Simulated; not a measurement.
**SrO: computed property card**

SrO (rock salt, space group No. 225), a = b = c = 5.1535 Å, α = β = γ = 90.00°; the cell used has 2 atoms.

Space group Fm-3m (No. 225), rock salt; conventional cell a = b = c = 5.1535 Å, α = β = γ = 90.00°.

Method: the unnamed program at the HSE06 level (PAW). Geometry: relaxed at this level of theory. Other levels are named where they apply.

Cell and energy:

- Volume per atom = 17.11 Å³
- Density = 5.03 g/cm³

Electronic structure:

* **Band gap**: 4.79 eV (indirect)
* **Valence-band maximum**: at Γ
* **Conduction-band minimum**: at X (3 equivalent valleys)
* **Smallest direct gap on the standard path**: 4.89 eV
* **Gap with spin–orbit coupling**: 4.77 eV (at the special points and the edges found without it)

Mechanics:

- Bulk modulus (Birch–Murnaghan fit) = 926 kbar
- Pressure derivative B′ = 4.5

Charges:

- Bader charges: Sr +1.54, O -1.54 e

Measured values beside these (the calculation is for a static lattice, so differences also hold thermal and zero-point effects unless the basis says static lattice):

```tsv
quantity	measured	HSE06	basis and source
a (Å)	5.160	5.154	room temperature; 300 K; as given in Juan A. Santana, Jaron T. Krogel, Paul R. C. Kent et al., The Journal of Chemical Physics (2016), arXiv:1608.06321
B₀ (GPa)	91.0	92.6	room temperature; 300 K; as given in Juan A. Santana, Jaron T. Krogel, Paul R. C. Kent et al., The Journal of Chemical Physics (2016), arXiv:1608.06321
```

The HSE06 relaxation kept the symmetry of its start. The hybrid was solved on a coarse mesh, the path and, where they were found, the r²SCAN edge points; its band edges are the extreme levels among these. Spin–orbit coupling is left out wherever it is not named.

Potentials: the earlier of the program's two PAW sets. The files were generated under PBE; for other functionals the program regenerates the frozen cores, and for LDA and PBEsol the local potential too.
